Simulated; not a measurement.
**SiC+ (doublet): inputs that go wrong at distance Si1–C2 = 3.331 Å**

3 inputs are run for SiC+ (doublet) as typed; the log has to tell whether the result can be used and what must change.

Program: an electronic-structure code, Gaussian basis. Level of theory: the settings change from run to run. These are calculated values, not measurements.

22 further runs of the same task are left out: 2 for a known fault of the program, 15 that didn't finish, 5 set aside as unsound or not needed.

## (1) The geometry

The geometry derives from a PBE0/def2-TZVP stationary point (not a proven minimum). One bond is set to the value named and the two fragments are kept rigid.

2 atoms, charge 1, spin multiplicity 2.

Atoms are counted from 1 here; the program's logs count them from 0.

No contacts short enough for the rule that draws bonds.

## (2) Attempt 1

Contents of in.yaml:

```yaml
crystal:
  periodic: [false, false, false]
  atoms:
    - {symbol: Si, position_ang: [0.000000, 0.000000, 0.000000]}
    - {symbol: C, position_ang: [0.000000, 0.000000, 3.331000]}
basis:
  gaussian: {orbitals: 6-31G}
total_charge: 1
magnetization: {spin_polarized: false, initial_magnetization: 1}
correlation: {method: fic_mrcisd_q, electrons: outside_noble_gas, active_space: {window: {electrons: 3, orbitals: 3}, states: [{multiplicity: 2, weights: [0]}]}}
scf: {lower_state_search: light}
```

On the command line:

```
$ dft run in.yaml --threads 1 --pin off --events-out ev --progress --plain --max-ram 2393MiB
```

What it wrote:

```text
Error: set 0 asks for 1 states and needs as many positive weights; it has [0.0]
```

Run time: 0.03 s. Hardware: 1 thread of AMD EPYC 7R43, shared host.

**Diagnosis.** The run was refused. The list of states asked for (weights, spin or count) can't be met. To mend it, mend what the message names.

## (3) Attempt 2

Contents of in.yaml:

```yaml
crystal:
  periodic: [false, false, false]
  atoms:
    - {symbol: Si, position_ang: [0.000000, 0.000000, 0.000000]}
    - {symbol: C, position_ang: [0.000000, 0.000000, 3.331000]}
basis:
  gaussian: {orbitals: cc-pVDZ}
total_charge: 1
correlation: {active_space: {window: {electrons: 3, orbitals: 3}}}
scf: {omitted_lower_state_checks: [cluster_reference]}
magnetization: {spin_polarized: true, initial_magnetization: 1}
```

Same command.

What it wrote:

```text
Error: invalid value for `correlation.active_space`: it starts from restricted Hartree–Fock orbitals; set hamiltonian.xc: hf without magnetization.spin_polarized
```

Run time: 0.03 s. Hardware: 1 thread of AMD EPYC 7R43, shared host.

What is wrong: The run was refused. An active space is asked on unrestricted orbitals. Cure: drop spin_polarized: true.

## (4) Attempt 3

Contents of in.yaml:

```yaml
crystal:
  periodic: [false, false, false]
  atoms:
    - {symbol: Si, position_ang: [0.000000, 0.000000, 0.000000]}
    - {symbol: C, position_ang: [0.000000, 0.000000, 3.331000]}
basis:
  gaussian: {orbitals: def2-mTZVP}
total_charge: 1
magnetization: {spin_polarized: false, initial_magnetization: 1}
correlation: {method: fic_mrcisd_q, electrons: outside_noble_gas, active_space: {window: {electrons: 40, orbitals: 30}}}
```

The command is unchanged.

What it wrote:

```text
Functional definition: HF
  name "HF"
  cite "Fock, Z. Phys. 61, 126 (1930) doi:10.1007/BF01340294"
  parent pbe
  exchange = exact_x
  correlation = 0
354 factors; integrals over basis functions are off by at most 6.0e-4 eV
mean field evaluation 1: about -8869.9996 eV, gradient 2.6e1 eV
mean field evaluation 2: about -8870.0085 eV, gradient 2.6e1 eV
mean field evaluation 4: about -8873.3924 eV, gradient 1.8e1 eV
mean field evaluation 8: about -8876.1117 eV, gradient 1.3e0 eV
mean field evaluation 16: about -8876.1358 eV, gradient 2.3e-6 eV
mean field evaluation 32: about -8873.0355 eV, gradient 1.7e1 eV
mean field evaluation 64: about -8875.3686 eV, gradient 3.0e-2 eV
mean field evaluation 96: about -8875.4315 eV, gradient 3.4e-1 eV
mean field evaluation 128: about -8871.9736 eV, gradient 1.7e1 eV
mean field evaluation 160: about -8876.1351 eV, gradient 3.1e-1 eV
mean field evaluation 192: about -8875.4034 eV, gradient 2.8e-4 eV
mean field evaluation 224: about -8876.1236 eV, gradient 1.0e0 eV
mean field evaluation 256: about -8875.4137 eV, gradient 1.5e-1 eV
mean field evaluation 288: about -8875.7944 eV, gradient 1.6e0 eV
mean field -8876.13575288 eV, -326.1919724573 hartree, gradient 2.4e-6 eV, S^2 0.750000; 20 other end points of the search recorded, 0 dependent functions left out
reference -8876.13575288 eV, -326.1919724573 hartree; 10, 9 occupied and 31, 32 virtual orbitals, 354 factors
Error: 40 electrons in 30 orbitals form no window around the highest filled level of the reference
```

Wall time 1.4 s (1 thread of AMD EPYC 7R43, shared host).

**Diagnosis.** The run stopped with an error. The active window can't be built from these electrons and orbitals. Fix: choose counts that fit the spin, the electrons and the basis.

## (5) Summary

```csv
attempt,level,ended,cause,time
1,"MRCISD+Q(3,3)/6-31G",refused,"the list of states asked for (weights, spin or count) can't be met",0.03 s
2,"CASSCF(3,3)/cc-pVDZ",refused,an active space is asked on unrestricted orbitals,0.03 s
3,"MRCISD+Q(40,30)/def2-mTZVP",stopped by an error,the active window can't be built from these electrons and orbitals,1.4 s
```

2 refused, 1 stopped by an error.
